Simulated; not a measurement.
# The cluster CuO2 (doublet): a spread of methods and bases, part 2 of 2

Gaussian basis; the settings change from run to run. Earlier steps stand in the parts before.

### 11 B3LYP5/STO-3G

Contents of in.yaml:

```yaml
crystal:
  periodic: [false, false, false]
  atoms:
    - {symbol: Cu, position_ang: [-0.672232, -1.043450, 0.823068]}
    - {symbol: O, position_ang: [0.677778, 1.033599, -0.250898]}
    - {symbol: O, position_ang: [-0.005547, 0.009851, -0.572180]}
basis:
  gaussian: {orbitals: STO-3G}
magnetization: {spin_polarized: true, initial_magnetization: 1}
hamiltonian: {xc: {name: B3LYP5}}
output: {forces: true}
```

On the command line:

```
dft run in.yaml --threads 2 --pin off --events-out ev --progress --plain --max-ram 4352MiB
```

Output:

```text
Functional definition: B3LYP5
  name "B3LYP5"
  cite "Stephens, Devlin, Chabalowski & Frisch, J. Phys. Chem. 98, 11623 (1994) doi:10.1021/j100096a001"
  cite "Becke, Phys. Rev. A 38, 3098 (1988) doi:10.1103/PhysRevA.38.3098"
  cite "Lee, Yang & Parr, Phys. Rev. B 37, 785 (1988) doi:10.1103/PhysRevB.37.785"
  cite "Vosko, Wilk & Nusair, Can. J. Phys. 58, 1200 (1980) doi:10.1139/p80-159"
  parameter a0 = 0.2
  parameter ax = 0.72
  parameter ac = 0.81
  exchange = (1 - a0 - ax)*slater_x + ax*b88_x + a0*exact_x
  correlation = (1 - ac)*vwn5_c + ac*lyp_c
300 factors; integrals over basis functions are off by at most 8.0e-4 eV
mean field evaluation 1: about -47502.5672 eV, gradient 7.4e1 eV
mean field evaluation 2: about -47689.8025 eV, gradient 7.0e1 eV
mean field evaluation 4: about -47936.9005 eV, gradient 7.8e1 eV
mean field evaluation 8: about -48073.2849 eV, gradient 6.3e1 eV
mean field evaluation 16: about -48156.5556 eV, gradient 1.9e0 eV
mean field evaluation 32: about -48157.0319 eV, gradient 1.9e-2 eV
mean field evaluation 64: about -48157.0344 eV, gradient 3.7e-3 eV
mean field evaluation 96: about -48132.6113 eV, gradient 3.4e1 eV
mean field evaluation 128: about -48132.6113 eV, gradient 3.4e1 eV
mean field evaluation 160: about -48151.6178 eV, gradient 1.5e1 eV
mean field evaluation 192: about -48155.7749 eV, gradient 1.4e-1 eV
mean field evaluation 224: about -48156.1573 eV, gradient 8.2e-1 eV
mean field evaluation 256: about -48156.9903 eV, gradient 4.4e-3 eV
mean field evaluation 288: about -48000.6592 eV, gradient 1.1e2 eV
mean field evaluation 320: about -48157.0234 eV, gradient 4.2e-1 eV
a density is far from that of the atoms, so the factors are made again for it
311 factors; integrals over basis functions are off by at most 2.6e-5 eV
mean field evaluation 352: about -48157.0345 eV, gradient 9.9e-6 eV
mean field -48157.03445276 eV, -1769.7383741285 hartree, gradient 2.9e-7 eV, S^2 2.074581; 0 other end points of the search recorded, 0 dependent functions left out
the calculation of the forces begins
reference -48157.03459431 eV, -1769.7383793303 hartree; 23, 22 occupied and 5, 6 virtual orbitals, 311 factors
Total energy: -48157.03459431 eV, -1769.7383793303 hartree
Atom 0 at    -0.672232    -1.043450     0.823068 Å, force     0.580822     0.954706    -2.377861 eV/Å
Atom 1 at     0.677778     1.033599    -0.250898 Å, force     3.993409     6.019028     0.743595 eV/Å
Atom 2 at    -0.005547     0.009851    -0.572180 Å, force    -4.574231    -6.973734     1.634266 eV/Å
Dipole moment:     0.113648     0.178936    -0.218498 e Å
```

Wall time 37 s (2 threads of Arm Neoverse V2, shared host).

Largest force 8.499 eV/Å, dipole 1.46 D, ⟨S²⟩ 2.075. The spin excess of 1.32 shows a contaminated determinant.

### 12 r2SCAN50/6-31G*

Changes to in.yaml since step 11:

```diff
@@ -7,5 +7,5 @@
 basis:
-  gaussian: {orbitals: STO-3G}
+  gaussian: {orbitals: "6-31G*"}
 magnetization: {spin_polarized: true, initial_magnetization: 1}
-hamiltonian: {xc: {name: B3LYP5}}
-output: {forces: true}
+hamiltonian: {xc: {name: r2SCAN50}}
+scf: {omitted_lower_state_checks: [starts]}
```

The command is unchanged.

Output:

```text
Functional definition: r2SCAN50
  name "r2SCAN50"
  cite "Bursch, Neugebauer, Ehlert & Grimme, J. Chem. Phys. 156, 134105 (2022) doi:10.1063/5.0086040"
  cite "Furness, Kaplan, Ning, Perdew & Sun, J. Phys. Chem. Lett. 11, 8208 (2020) doi:10.1021/acs.jpclett.0c02405"
  cite "Furness, Kaplan, Ning, Perdew & Sun, J. Phys. Chem. Lett. 11, 9248 (2020) doi:10.1021/acs.jpclett.0c03077"
  parent r2scan
  parameter a = 0.5
  parameter k0 = 0.174
  parameter k1 = 0.065
  parameter a1 = 4.9479
  exchange = (1 - a)*r2scan_x(k0 = k0, k1 = k1, a1 = a1) + a*exact_x
  correlation = r2scan_c
these checks for a lower state are left out or cut short: starts
579 factors; integrals over basis functions are off by at most 1.2e-3 eV
mean field evaluation 1: about -48711.5880 eV, gradient 4.0e1 eV
mean field evaluation 2: about -48703.6239 eV, gradient 8.0e1 eV
mean field evaluation 4: about -48715.2120 eV, gradient 3.5e0 eV
mean field evaluation 8: about -48715.3055 eV, gradient 4.4e-1 eV
mean field evaluation 16: about -48715.5045 eV, gradient 4.1e-1 eV
mean field -48715.50803515 eV, -1790.2618997345 hartree, gradient 1.5e-5 eV, S^2 1.396717; 0 other end points of the search recorded, 0 dependent functions left out
reference -48715.50804538 eV, -1790.2619001105 hartree; 23, 22 occupied and 43, 44 virtual orbitals, 579 factors
Total energy: -48715.50804538 eV, -1790.2619001105 hartree
Checks for a lower state left out: starts
```

Run time: 7 s. Hardware: 2 threads of Arm Neoverse V2, shared host.

⟨S²⟩ 1.397. The spin excess of 0.65 shows a contaminated determinant.

### 13 LC-wPBE/def2-mTZVPP

Changes to in.yaml since step 12:

```diff
@@ -7,5 +7,6 @@
 basis:
-  gaussian: {orbitals: "6-31G*"}
+  gaussian: {orbitals: def2-mTZVPP}
 magnetization: {spin_polarized: true, initial_magnetization: 1}
-hamiltonian: {xc: {name: r2SCAN50}}
+hamiltonian: {xc: {name: LC-wPBE}}
 scf: {omitted_lower_state_checks: [starts]}
+output: {forces: true}
```

Launched as before.

Output:

```text
Functional definition: LC-wPBE
  name "LC-wPBE"
  cite "Vydrov & Scuseria, J. Chem. Phys. 125, 234109 (2006) doi:10.1063/1.2409292"
  cite "Heyd & Scuseria, J. Chem. Phys. 120, 7274 (2004) doi:10.1063/1.1668634"
  cite "Ernzerhof & Perdew, J. Chem. Phys. 109, 3313 (1998) doi:10.1063/1.476928"
  cite "Perdew, Burke & Ernzerhof, Phys. Rev. Lett. 77, 3865 (1996) doi:10.1103/PhysRevLett.77.3865"
  parent pbe
  parameter omega = 0.4/bohr
  exchange = pbe_x_sr(omega) + exact_x_lr(omega)
  correlation = pbe_c
these checks for a lower state are left out or cut short: starts
681 factors; their error is unknown
237 factors; integrals over basis functions are off by at most 2.0e-4 eV
mean field evaluation 1: about -48720.2757 eV, gradient 4.4e1 eV
mean field evaluation 2: about -48709.2087 eV, gradient 1.1e2 eV
mean field evaluation 4: about -48724.0578 eV, gradient 4.0e0 eV
mean field evaluation 8: about -48724.1238 eV, gradient 1.1e-1 eV
mean field evaluation 16: about -48724.0920 eV, gradient 7.0e-3 eV
mean field evaluation 32: about -48724.0920 eV, gradient 3.3e-5 eV
mean field -48724.09196752 eV, -1790.5773534305 hartree, gradient 1.3e-5 eV, S^2 0.774556; 0 other end points of the search recorded, 0 dependent functions left out
the calculation of the forces begins
reference -48724.09196752 eV, -1790.5773534308 hartree; 23, 22 occupied and 58, 59 virtual orbitals, 681 factors
Total energy: -48724.09196752 eV, -1790.5773534308 hartree
Atom 0 at    -0.672232    -1.043450     0.823068 Å, force     0.194466     0.301380    -0.223217 eV/Å
Atom 1 at     0.677778     1.033599    -0.250898 Å, force     0.622625     0.927091     0.472031 eV/Å
Atom 2 at    -0.005547     0.009851    -0.572180 Å, force    -0.817091    -1.228471    -0.248814 eV/Å
Dipole moment:    -0.561079    -0.873119     0.756068 e Å
Checks for a lower state left out: starts
```

It took 4.3 s on 2 threads of Arm Neoverse V2, shared host.

Largest force 1.496 eV/Å, dipole 6.17 D, ⟨S²⟩ 0.775.

### 14 The runs in one table

| level | charge | multiplicity | geometry | functions | energy (eV) | time |
| --- | --- | --- | --- | --- | --- | --- |
| PBE0/aug-cc-pVDZ | 0 | 2 | relaxed | 105 | -49036.387 | 6.5 s |
| r2SCAN0/def2-mTZVPP | 0 | 2 | relaxed | 81 | -48727.932 | 15 s |
| wB97/STO-3G | 0 | 2 | shaken | 28 | -48162.385 | 54 s |
| PBE0/pcseg-2 | 0 | 2 | shaken | 116 | -48722.740 | 4.4 s |
| PBE0-DH/def2-SVP | 0 | 2 | relaxed | 59 | -48706.526 | 16 s |
| PBE/STO-3G | 0 | 4 | shaken | 28 | -48150.562 | 4.4 s |
| HSE06/STO-3G | 1 | 1 | relaxed | 28 | -48140.884 | 4 s |
| wB97M-V/def2-TZVP | 1 | 1 | relaxed | 107 | -48720.912 | 56 s |
| B3LYP5/def2-SVP | 1 | 1 | relaxed | 59 | -48708.569 | 1.2 s |
| B3LYP5/STO-3G | 0 | 2 | relaxed | 28 | -48157.035 | 37 s |
| r2SCAN50/6-31G* | 0 | 2 | relaxed | 66 | -48715.508 | 7 s |
| LC-wPBE/def2-mTZVPP | 0 | 2 | relaxed | 81 | -48724.092 | 4.3 s |

### 15 What came out

This closing draws on all 2 parts.

| quantity | value |
| --- | --- |
| runs | 12 |
| quickest | B3LYP5/def2-SVP, 1.2 s |
| slowest | wB97M-V/def2-TZVP, 56 s |
| spread of total energies, same state and geometry | 879.4 eV |
| dipole, same state and geometry | 1.46 to 6.17 D |

**Reading.** Run time spans a factor of 46, from B3LYP5/def2-SVP to wB97M-V/def2-TZVP. The jobs differ in tasks and options as well as level. The totals spread over 879 eV; they can't be compared across methods or bases. Some of these runs are scalar-relativistic and others not, which shifts the totals of all-electron atoms past neon by eV; core potentials, where a basis has them, take the core out of the total altogether. At the r2SCAN-D4/def2-TZVP geometry and in the same state, runs without warnings or point charges leave forces up to 8.50 eV/Å (B3LYP5/STO-3G). At that geometry and state the dipole changes by 322 % between the lowest and highest value.
